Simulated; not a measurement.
**AlS (doublet): PBE, BLYP, r2SCAN, B97M-V, PBE0, B3LYP, wB97M-V over vertical spin and charge gaps, def2-QZVPP**

Aim: run AlS (doublet) with these functionals over vertical spin and charge gaps, and hold them against the top wave-function level at the same points.

Method: def2-QZVPP, all electrons in the functionals; program: unnamed code, Gaussian basis.

The runs, in order: PBE, BLYP, r2SCAN, B97M-V, PBE0, B3LYP, wB97M-V, at charge 0, doublet; charge 0, quartet; charge 1, singlet; charge 1, triplet.

2 further runs of the same task are left out: 2 set aside as unsound or not needed. Runs told in other sessions of the task aren't counted.

**1. The system**

The geometry is a PBE0/def2-TZVP stationary point (not a proven minimum).

2 atoms, charge 0, spin multiplicity 2.

Atoms are counted from 1 here; the program's logs count them from 0.

Bond lengths: Al1–S2 2.032 Å.

No dispersion term is added; B97M-V, wB97M-V hold VV10 nonlocal correlation. B3LYP takes the VWN-RPA correlation.

The geometry shown and the zero of energy belong to the point charge 0, doublet. The yardstick, UCCSD(T), and other wave-function levels (R restricted, U unrestricted, valence and pair active spaces) come from earlier runs.

**2. PBE, charge 0, doublet**

Input file in.yaml:

```yaml
crystal:
  periodic: [false, false, false]
  atoms:
    - {symbol: Al, position_ang: [0.000000, 0.000000, 0.000000]}
    - {symbol: S, position_ang: [0.000000, 0.000000, 2.031600]}
basis:
  gaussian: {orbitals: "def2-QZVPP.json"}
magnetization: {spin_polarized: true, initial_magnetization: 1}
hamiltonian: {xc: {name: PBE}}
output: {orbitals: {seedname: orbitals}}
```

The run is started by

```sh
$ dft run in.yaml --threads 1 --pin off --events-out ev --progress --plain --max-ram 2393MiB
```

Standard output, shortened:

```text
Functional definition: PBE
  name "PBE"
  cite "Perdew, Burke & Ernzerhof, Phys. Rev. Lett. 77, 3865 (1996) doi:10.1103/PhysRevLett.77.3865"
  parent pbe
[...]
670 factors; their error is unknown
[...]
mean field -17424.81914491 eV, -640.3502926088 hartree, gradient 6.1e-5 eV, S^2 0.755114; 4 other end points of the search recorded, 0 dependent functions left out
reference -17424.81917885 eV, -640.3502938561 hartree; 15, 14 occupied and 125, 126 virtual orbitals, 670 factors
Total energy: -17424.81917885 eV, -640.3502938561 hartree
```

Run time: 7 s. Hardware: 1 thread of Arm Neoverse V1, shared host.

From the report: ⟨S²⟩ of the determinant 0.755 (pure doublet: 0.75).

**3. PBE, charge 0, quartet**

in.yaml, as its differences from that of step 2:

```diff
@@ -7,3 +7,3 @@
   gaussian: {orbitals: "def2-QZVPP.json"}
-magnetization: {spin_polarized: true, initial_magnetization: 1}
+magnetization: {spin_polarized: true, initial_magnetization: 3}
 hamiltonian: {xc: {name: PBE}}
```

Same command.

Standard output, shortened:

```text
Functional definition: PBE
  name "PBE"
  cite "Perdew, Burke & Ernzerhof, Phys. Rev. Lett. 77, 3865 (1996) doi:10.1103/PhysRevLett.77.3865"
  parent pbe
[...]
670 factors; their error is unknown
[...]
mean field -17421.42620579 eV, -640.2256043960 hartree, gradient 2.3e-5 eV, S^2 3.755100; 10 other end points of the search recorded, 0 dependent functions left out
reference -17421.42624443 eV, -640.2256058160 hartree; 16, 13 occupied and 124, 127 virtual orbitals, 670 factors
Total energy: -17421.42624443 eV, -640.2256058160 hartree
```

Wall time 18 s (1 thread of Arm Neoverse V1, shared host); peak memory 0.25 GiB.

From the report: ⟨S²⟩ of the determinant 3.755 (pure quartet: 3.75).

From charge 0, doublet: +327.4 kJ/mol.

**4. PBE, charge 1, singlet**

in.yaml, as its differences from that of step 3:

```diff
@@ -7,3 +7,4 @@
   gaussian: {orbitals: "def2-QZVPP.json"}
-magnetization: {spin_polarized: true, initial_magnetization: 3}
+total_charge: 1
+magnetization: {spin_polarized: true, initial_magnetization: 0}
 hamiltonian: {xc: {name: PBE}}
```

Same command.

Standard output, shortened:

```text
Functional definition: PBE
  name "PBE"
  cite "Perdew, Burke & Ernzerhof, Phys. Rev. Lett. 77, 3865 (1996) doi:10.1103/PhysRevLett.77.3865"
  parent pbe
[...]
670 factors; their error is unknown
[...]
mean field -17415.45919229 eV, -640.0063206943 hartree, gradient 9.3e-6 eV, S^2 0.581196; 17 other end points of the search recorded, 0 dependent functions left out
reference -17415.45922683 eV, -640.0063219636 hartree; 14, 14 occupied and 126, 126 virtual orbitals, 670 factors
Total energy: -17415.45922683 eV, -640.0063219636 hartree
```

It took 34 s on 1 thread of Arm Neoverse V1, shared host; peak memory 0.28 GiB.

From the report: ⟨S²⟩ of the determinant 0.581 (pure singlet: 0.00). The determinant of PBE (⟨S²⟩ 0.58) is far from a pure spin state, so its energy mixes those of several spin states; that is harmless only where they are near-degenerate.

From charge 0, doublet: +903.1 kJ/mol.

**5. PBE, charge 1, triplet**

in.yaml, as its differences from that of step 4:

```diff
@@ -8,3 +8,3 @@
 total_charge: 1
-magnetization: {spin_polarized: true, initial_magnetization: 0}
+magnetization: {spin_polarized: true, initial_magnetization: 2}
 hamiltonian: {xc: {name: PBE}}
```

The command is unchanged.

Standard output, shortened:

```text
Functional definition: PBE
  name "PBE"
  cite "Perdew, Burke & Ernzerhof, Phys. Rev. Lett. 77, 3865 (1996) doi:10.1103/PhysRevLett.77.3865"
  parent pbe
[...]
670 factors; their error is unknown
[...]
mean field -17415.45684146 eV, -640.0062343029 hartree, gradient 3.2e-5 eV, S^2 2.004272; 6 other end points of the search recorded, 0 dependent functions left out
reference -17415.45687806 eV, -640.0062356480 hartree; 15, 13 occupied and 125, 127 virtual orbitals, 670 factors
Total energy: -17415.45687806 eV, -640.0062356480 hartree
```

Run time: 9 s. Hardware: 1 thread of Arm Neoverse V1, shared host.

From the report: ⟨S²⟩ of the determinant 2.004 (pure triplet: 2.00).

From charge 0, doublet: +903.3 kJ/mol.

**6. BLYP, charge 0, doublet**

Input file in.yaml:

```yaml
crystal:
  periodic: [false, false, false]
  atoms:
    - {symbol: Al, position_ang: [0.000000, 0.000000, 0.000000]}
    - {symbol: S, position_ang: [0.000000, 0.000000, 2.031600]}
basis:
  gaussian: {orbitals: "def2-QZVPP.json"}
magnetization: {spin_polarized: true, initial_magnetization: 1}
hamiltonian: {xc: {name: BLYP}}
```

Launched as before.

Standard output, shortened:

```text
Functional definition: BLYP
  name "BLYP"
  cite "Becke, Phys. Rev. A 38, 3098 (1988) doi:10.1103/PhysRevA.38.3098"
  cite "Lee, Yang & Parr, Phys. Rev. B 37, 785 (1988) doi:10.1103/PhysRevB.37.785"
[...]
670 factors; their error is unknown
[...]
mean field -17433.43313387 eV, -640.6668508645 hartree, gradient 2.0e-5 eV, S^2 0.753505; 4 other end points of the search recorded, 0 dependent functions left out
reference -17433.43337317 eV, -640.6668596583 hartree; 15, 14 occupied and 125, 126 virtual orbitals, 670 factors
Total energy: -17433.43337317 eV, -640.6668596583 hartree
```

Run time: 8 s. Hardware: 1 thread of Arm Neoverse V1, shared host.

From the report: ⟨S²⟩ of the determinant 0.754 (pure doublet: 0.75).

**7. BLYP, charge 0, quartet**

in.yaml, as its differences from that of step 6:

```diff
@@ -7,3 +7,3 @@
   gaussian: {orbitals: "def2-QZVPP.json"}
-magnetization: {spin_polarized: true, initial_magnetization: 1}
+magnetization: {spin_polarized: true, initial_magnetization: 3}
 hamiltonian: {xc: {name: BLYP}}
```

The command is unchanged.

Standard output, shortened:

```text
Functional definition: BLYP
  name "BLYP"
  cite "Becke, Phys. Rev. A 38, 3098 (1988) doi:10.1103/PhysRevA.38.3098"
  cite "Lee, Yang & Parr, Phys. Rev. B 37, 785 (1988) doi:10.1103/PhysRevB.37.785"
[...]
670 factors; their error is unknown
[...]
mean field -17429.89564165 eV, -640.5368504230 hartree, gradient 3.2e-5 eV, S^2 3.754029; 10 other end points of the search recorded, 0 dependent functions left out
reference -17429.89588533 eV, -640.5368593782 hartree; 16, 13 occupied and 124, 127 virtual orbitals, 670 factors
Total energy: -17429.89588533 eV, -640.5368593782 hartree
```

Run time: 20 s. Hardware: 1 thread of Arm Neoverse V1, shared host; peak memory 0.25 GiB.

From the report: ⟨S²⟩ of the determinant 3.754 (pure quartet: 3.75).

From charge 0, doublet: +341.3 kJ/mol.

**8. BLYP, charge 1, singlet**

in.yaml, as its differences from that of step 7:

```diff
@@ -7,3 +7,4 @@
   gaussian: {orbitals: "def2-QZVPP.json"}
-magnetization: {spin_polarized: true, initial_magnetization: 3}
+total_charge: 1
+magnetization: {spin_polarized: true, initial_magnetization: 0}
 hamiltonian: {xc: {name: BLYP}}
```

Launched as before.

Standard output, shortened:

```text
Functional definition: BLYP
  name "BLYP"
  cite "Becke, Phys. Rev. A 38, 3098 (1988) doi:10.1103/PhysRevA.38.3098"
  cite "Lee, Yang & Parr, Phys. Rev. B 37, 785 (1988) doi:10.1103/PhysRevB.37.785"
[...]
670 factors; their error is unknown
[...]
mean field -17424.26290635 eV, -640.3298512189 hartree, gradient 5.1e-6 eV, S^2 0.584388; 16 other end points of the search recorded, 0 dependent functions left out
reference -17424.26315958 eV, -640.3298605247 hartree; 14, 14 occupied and 126, 126 virtual orbitals, 670 factors
Total energy: -17424.26315958 eV, -640.3298605247 hartree
```

Run time: 37 s. Hardware: 1 thread of Arm Neoverse V1, shared host; peak memory 0.28 GiB.

From the report: ⟨S²⟩ of the determinant 0.584 (pure singlet: 0.00). The determinant of BLYP (⟨S²⟩ 0.58) is far from a pure spin state, so its energy mixes those of several spin states; that is harmless only where they are near-degenerate.

From charge 0, doublet: +884.8 kJ/mol.

**9. BLYP, charge 1, triplet**

in.yaml, as its differences from that of step 8:

```diff
@@ -8,3 +8,3 @@
 total_charge: 1
-magnetization: {spin_polarized: true, initial_magnetization: 0}
+magnetization: {spin_polarized: true, initial_magnetization: 2}
 hamiltonian: {xc: {name: BLYP}}
```

Same command.

Standard output, shortened:

```text
Functional definition: BLYP
  name "BLYP"
  cite "Becke, Phys. Rev. A 38, 3098 (1988) doi:10.1103/PhysRevA.38.3098"
  cite "Lee, Yang & Parr, Phys. Rev. B 37, 785 (1988) doi:10.1103/PhysRevB.37.785"
[...]
670 factors; their error is unknown
[...]
mean field -17424.21532873 eV, -640.3281027733 hartree, gradient 1.7e-5 eV, S^2 2.003687; 4 other end points of the search recorded, 0 dependent functions left out
reference -17424.21558408 eV, -640.3281121574 hartree; 15, 13 occupied and 125, 127 virtual orbitals, 670 factors
Total energy: -17424.21558408 eV, -640.3281121574 hartree
```

Run time: 10 s. Hardware: 1 thread of Arm Neoverse V1, shared host.

From the report: ⟨S²⟩ of the determinant 2.004 (pure triplet: 2.00).

From charge 0, doublet: +889.4 kJ/mol.

**10. r2SCAN, charge 0, doublet**

Input file in.yaml:

```yaml
crystal:
  periodic: [false, false, false]
  atoms:
    - {symbol: Al, position_ang: [0.000000, 0.000000, 0.000000]}
    - {symbol: S, position_ang: [0.000000, 0.000000, 2.031600]}
basis:
  gaussian: {orbitals: "def2-QZVPP.json"}
magnetization: {spin_polarized: true, initial_magnetization: 1}
hamiltonian: {xc: {name: r2SCAN}}
```

Same command.

Standard output, shortened:

```text
Functional definition: r2SCAN
  name "r2SCAN"
  cite "Furness, Kaplan, Ning, Perdew & Sun, J. Phys. Chem. Lett. 11, 8208 (2020) doi:10.1021/acs.jpclett.0c02405"
  cite "Furness, Kaplan, Ning, Perdew & Sun, J. Phys. Chem. Lett. 11, 9248 (2020) doi:10.1021/acs.jpclett.0c03077"
  parent r2scan
[...]
670 factors; their error is unknown
[...]
mean field -17431.56361013 eV, -640.5981471342 hartree, gradient 3.2e-5 eV, S^2 0.759158; 5 other end points of the search recorded, 0 dependent functions left out
reference -17431.56362665 eV, -640.5981477413 hartree; 15, 14 occupied and 125, 126 virtual orbitals, 670 factors
Total energy: -17431.56362665 eV, -640.5981477413 hartree
```

Wall time 19 s (1 thread of Arm Neoverse V1, shared host); peak memory 0.27 GiB.

From the report: ⟨S²⟩ of the determinant 0.759 (pure doublet: 0.75).

**11. r2SCAN, charge 0, quartet**

in.yaml, as its differences from that of step 10:

```diff
@@ -7,3 +7,3 @@
   gaussian: {orbitals: "def2-QZVPP.json"}
-magnetization: {spin_polarized: true, initial_magnetization: 1}
+magnetization: {spin_polarized: true, initial_magnetization: 3}
 hamiltonian: {xc: {name: r2SCAN}}
```

The command is unchanged.

Standard output, shortened:

```text
Functional definition: r2SCAN
  name "r2SCAN"
  cite "Furness, Kaplan, Ning, Perdew & Sun, J. Phys. Chem. Lett. 11, 8208 (2020) doi:10.1021/acs.jpclett.0c02405"
  cite "Furness, Kaplan, Ning, Perdew & Sun, J. Phys. Chem. Lett. 11, 9248 (2020) doi:10.1021/acs.jpclett.0c03077"
  parent r2scan
[...]
670 factors; their error is unknown
[...]
mean field -17428.35917749 eV, -640.4803864067 hartree, gradient 2.7e-5 eV, S^2 3.759745; 7 other end points of the search recorded, 0 dependent functions left out
reference -17428.35919696 eV, -640.4803871221 hartree; 16, 13 occupied and 124, 127 virtual orbitals, 670 factors
Total energy: -17428.35919696 eV, -640.4803871221 hartree
```

It took 41 s on 1 thread of Arm Neoverse V1, shared host; peak memory 0.28 GiB.

From the report: ⟨S²⟩ of the determinant 3.760 (pure quartet: 3.75).

From charge 0, doublet: +309.2 kJ/mol.

**12. r2SCAN, charge 1, singlet**

in.yaml, as its differences from that of step 11:

```diff
@@ -7,3 +7,4 @@
   gaussian: {orbitals: "def2-QZVPP.json"}
-magnetization: {spin_polarized: true, initial_magnetization: 3}
+total_charge: 1
+magnetization: {spin_polarized: true, initial_magnetization: 0}
 hamiltonian: {xc: {name: r2SCAN}}
```

Same command.

Standard output, shortened:

```text
Functional definition: r2SCAN
  name "r2SCAN"
  cite "Furness, Kaplan, Ning, Perdew & Sun, J. Phys. Chem. Lett. 11, 8208 (2020) doi:10.1021/acs.jpclett.0c02405"
  cite "Furness, Kaplan, Ning, Perdew & Sun, J. Phys. Chem. Lett. 11, 9248 (2020) doi:10.1021/acs.jpclett.0c03077"
  parent r2scan
[...]
670 factors; their error is unknown
[...]
mean field -17422.19613300 eV, -640.2538986991 hartree, gradient 1.8e-6 eV, S^2 1.014637; 13 other end points of the search recorded, 0 dependent functions left out
reference -17422.19614621 eV, -640.2538991847 hartree; 14, 14 occupied and 126, 126 virtual orbitals, 670 factors
Total energy: -17422.19614621 eV, -640.2538991847 hartree
```

Run time: 85 s. Hardware: 1 thread of Arm Neoverse V1, shared host; peak memory 0.3 GiB.

From the report: ⟨S²⟩ of the determinant 1.015 (pure singlet: 0.00). The determinant of r2SCAN (⟨S²⟩ 1.01) is far from a pure spin state, so its energy mixes those of several spin states; that is harmless only where they are near-degenerate.

From charge 0, doublet: +903.8 kJ/mol.

**13. r2SCAN, charge 1, triplet**

in.yaml, as its differences from that of step 12:

```diff
@@ -8,3 +8,3 @@
 total_charge: 1
-magnetization: {spin_polarized: true, initial_magnetization: 0}
+magnetization: {spin_polarized: true, initial_magnetization: 2}
 hamiltonian: {xc: {name: r2SCAN}}
```

Launched as before.

Standard output, shortened:

```text
Functional definition: r2SCAN
  name "r2SCAN"
  cite "Furness, Kaplan, Ning, Perdew & Sun, J. Phys. Chem. Lett. 11, 8208 (2020) doi:10.1021/acs.jpclett.0c02405"
  cite "Furness, Kaplan, Ning, Perdew & Sun, J. Phys. Chem. Lett. 11, 9248 (2020) doi:10.1021/acs.jpclett.0c03077"
  parent r2scan
[...]
670 factors; their error is unknown
[...]
mean field -17422.27387843 eV, -640.2567557910 hartree, gradient 4.1e-5 eV, S^2 2.008951; 1 other end points of the search recorded, 0 dependent functions left out
reference -17422.27389166 eV, -640.2567562771 hartree; 15, 13 occupied and 125, 127 virtual orbitals, 670 factors
Total energy: -17422.27389166 eV, -640.2567562771 hartree
```

Wall time 12 s (1 thread of Arm Neoverse V1, shared host).

From the report: ⟨S²⟩ of the determinant 2.009 (pure triplet: 2.00).

From charge 0, doublet: +896.3 kJ/mol.

**14. B97M-V, charge 0, doublet**

Input file in.yaml:

```yaml
crystal:
  periodic: [false, false, false]
  atoms:
    - {symbol: Al, position_ang: [0.000000, 0.000000, 0.000000]}
    - {symbol: S, position_ang: [0.000000, 0.000000, 2.031600]}
basis:
  gaussian: {orbitals: "def2-QZVPP.json"}
magnetization: {spin_polarized: true, initial_magnetization: 1}
hamiltonian: {xc: {name: B97M-V}}
```

The command is unchanged.

Standard output, shortened:

```text
Functional definition: B97M-V
  name "B97M-V"
  cite "Mardirossian & Head-Gordon, J. Chem. Phys. 142, 074111 (2015) doi:10.1063/1.4907719"
  cite "Becke, J. Chem. Phys. 107, 8554 (1997) doi:10.1063/1.475007"
  cite "Vydrov & Van Voorhis, J. Chem. Phys. 133, 244103 (2010) doi:10.1063/1.3521275"
  # Of w^i u^j: cxij and so on, Table III.
[...]
  gx(w, u) = cx00 + cx01*u + cx02*u^2 + (cx10 + cx11*u)*w
[...]
  gos(w, u) = cos00 + cos01*u + cos03*u^3 + cos10*w + cos32*w^3*u^2
[...]
      + integral(e_c_pw_mod_opposite_spin*gos(b97_w_opposite, b97_u_opposite)) + vv10(b, c)
670 factors; their error is unknown
[...]
mean field -17428.56840515 eV, -640.4880753813 hartree, gradient 2.6e-5 eV, S^2 0.754616; 5 other end points of the search recorded, 0 dependent functions left out
reference -17428.56845544 eV, -640.4880772293 hartree; 15, 14 occupied and 125, 126 virtual orbitals, 670 factors
Total energy: -17428.56845544 eV, -640.4880772293 hartree
```

Wall time 23 s (1 thread of Arm Neoverse V1, shared host); peak memory 0.31 GiB.

From the report: ⟨S²⟩ of the determinant 0.755 (pure doublet: 0.75).

**15. B97M-V, charge 0, quartet**

in.yaml, as its differences from that of step 14:

```diff
@@ -7,3 +7,3 @@
   gaussian: {orbitals: "def2-QZVPP.json"}
-magnetization: {spin_polarized: true, initial_magnetization: 1}
+magnetization: {spin_polarized: true, initial_magnetization: 3}
 hamiltonian: {xc: {name: B97M-V}}
```

Same command.

Standard output, shortened:

```text
Functional definition: B97M-V
  name "B97M-V"
  cite "Mardirossian & Head-Gordon, J. Chem. Phys. 142, 074111 (2015) doi:10.1063/1.4907719"
  cite "Becke, J. Chem. Phys. 107, 8554 (1997) doi:10.1063/1.475007"
  cite "Vydrov & Van Voorhis, J. Chem. Phys. 133, 244103 (2010) doi:10.1063/1.3521275"
  # Of w^i u^j: cxij and so on, Table III.
[...]
  gx(w, u) = cx00 + cx01*u + cx02*u^2 + (cx10 + cx11*u)*w
[...]
  gos(w, u) = cos00 + cos01*u + cos03*u^3 + cos10*w + cos32*w^3*u^2
[...]
      + integral(e_c_pw_mod_opposite_spin*gos(b97_w_opposite, b97_u_opposite)) + vv10(b, c)
670 factors; their error is unknown
[...]
mean field -17425.09167878 eV, -640.3603080436 hartree, gradient 1.5e-5 eV, S^2 3.756221; 9 other end points of the search recorded, 0 dependent functions left out
reference -17425.09173356 eV, -640.3603100571 hartree; 16, 13 occupied and 124, 127 virtual orbitals, 670 factors
Total energy: -17425.09173356 eV, -640.3603100571 hartree
```

Run time: 47 s. Hardware: 1 thread of Arm Neoverse V1, shared host; peak memory 0.35 GiB.

From the report: ⟨S²⟩ of the determinant 3.756 (pure quartet: 3.75).

From charge 0, doublet: +335.5 kJ/mol.

**16. B97M-V, charge 1, singlet**

in.yaml, as its differences from that of step 15:

```diff
@@ -7,3 +7,4 @@
   gaussian: {orbitals: "def2-QZVPP.json"}
-magnetization: {spin_polarized: true, initial_magnetization: 3}
+total_charge: 1
+magnetization: {spin_polarized: true, initial_magnetization: 0}
 hamiltonian: {xc: {name: B97M-V}}
```

The command is unchanged.

Standard output, shortened:

```text
Functional definition: B97M-V
  name "B97M-V"
  cite "Mardirossian & Head-Gordon, J. Chem. Phys. 142, 074111 (2015) doi:10.1063/1.4907719"
  cite "Becke, J. Chem. Phys. 107, 8554 (1997) doi:10.1063/1.475007"
  cite "Vydrov & Van Voorhis, J. Chem. Phys. 133, 244103 (2010) doi:10.1063/1.3521275"
  # Of w^i u^j: cxij and so on, Table III.
[...]
  gx(w, u) = cx00 + cx01*u + cx02*u^2 + (cx10 + cx11*u)*w
[...]
  gos(w, u) = cos00 + cos01*u + cos03*u^3 + cos10*w + cos32*w^3*u^2
[...]
      + integral(e_c_pw_mod_opposite_spin*gos(b97_w_opposite, b97_u_opposite)) + vv10(b, c)
670 factors; their error is unknown
[...]
mean field -17419.19240278 eV, -640.1435136495 hartree, gradient 5.5e-6 eV, S^2 0.850755; 16 other end points of the search recorded, 0 dependent functions left out
reference -17419.19245424 eV, -640.1435155406 hartree; 14, 14 occupied and 126, 126 virtual orbitals, 670 factors
Total energy: -17419.19245424 eV, -640.1435155406 hartree
```

Run time: 1.7 min. Hardware: 1 thread of Arm Neoverse V1, shared host; peak memory 0.35 GiB.

From the report: ⟨S²⟩ of the determinant 0.851 (pure singlet: 0.00). The determinant of B97M-V (⟨S²⟩ 0.85) is far from a pure spin state, so its energy mixes those of several spin states; that is harmless only where they are near-degenerate.

From charge 0, doublet: +904.6 kJ/mol.

**17. B97M-V, charge 1, triplet**

in.yaml, as its differences from that of step 16:

```diff
@@ -8,3 +8,3 @@
 total_charge: 1
-magnetization: {spin_polarized: true, initial_magnetization: 0}
+magnetization: {spin_polarized: true, initial_magnetization: 2}
 hamiltonian: {xc: {name: B97M-V}}
```

Same command.

Standard output, shortened:

```text
Functional definition: B97M-V
  name "B97M-V"
  cite "Mardirossian & Head-Gordon, J. Chem. Phys. 142, 074111 (2015) doi:10.1063/1.4907719"
  cite "Becke, J. Chem. Phys. 107, 8554 (1997) doi:10.1063/1.475007"
  cite "Vydrov & Van Voorhis, J. Chem. Phys. 133, 244103 (2010) doi:10.1063/1.3521275"
  # Of w^i u^j: cxij and so on, Table III.
[...]
  gx(w, u) = cx00 + cx01*u + cx02*u^2 + (cx10 + cx11*u)*w
[...]
  gos(w, u) = cos00 + cos01*u + cos03*u^3 + cos10*w + cos32*w^3*u^2
[...]
      + integral(e_c_pw_mod_opposite_spin*gos(b97_w_opposite, b97_u_opposite)) + vv10(b, c)
670 factors; their error is unknown
[...]
mean field -17419.29914003 eV, -640.1474361710 hartree, gradient 5.3e-5 eV, S^2 2.005288; 4 other end points of the search recorded, 0 dependent functions left out
reference -17419.29919253 eV, -640.1474381004 hartree; 15, 13 occupied and 125, 127 virtual orbitals, 670 factors
Total energy: -17419.29919253 eV, -640.1474381004 hartree
```

It took 28 s on 1 thread of Arm Neoverse V1, shared host; peak memory 0.31 GiB.

From the report: ⟨S²⟩ of the determinant 2.005 (pure triplet: 2.00).

From charge 0, doublet: +894.3 kJ/mol.

(Part 1 of 2 ends here.)
